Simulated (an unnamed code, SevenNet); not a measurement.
Ladder of methods for the bulk modulus of zinc-blende ZnS

Reference value: 77.1 GPa (measured, temperature not stated, no zero-point or thermal correction, our sources range from 74.5 to 77.1; as tabulated in Toher et al. (2017), arXiv:1611.05714).

```
level (code)            value (GPa)  cell (Å³/atom)
----------------------  -----------  --------------
SevenNet-0                     71.3           20.25
LDA (unnamed code)                   86.5           18.57
PBE (unnamed code)                    [?]           20.16
PBEsol-D3(BJ) (unnamed code)         84.4           18.69
r²SCAN+rVV10 (unnamed code)          81.4           19.34
```

Task: Some entries are withheld; supply them.

Result: 
- PBE (unnamed code), value (GPa): 69.5

Differences against the reference: SevenNet-0 -7.5 %, LDA +12.2 %, PBE -9.9 %, PBEsol-D3(BJ) +9.5 %, r²SCAN+rVV10 +5.6 %.

The reference's temperature isn't stated, so close values are not ranked against it.

The measured value isn't corrected to a static lattice, so vibrations enter the comparison. A static lattice is as a rule stiffer than a warm one, by over a tenth in soft solids.  Each level is taken at its own relaxed cell. Cutoffs differ between the levels. The unnamed code's density-functional and Hartree–Fock values are scalar-relativistic unless marked +SOC, with PAW data made under PBE.

Machine-learned potentials (SevenNet-0) are trained on DFT data: a solid inside that data is no test of them.

Differences are worked out from the printed values.
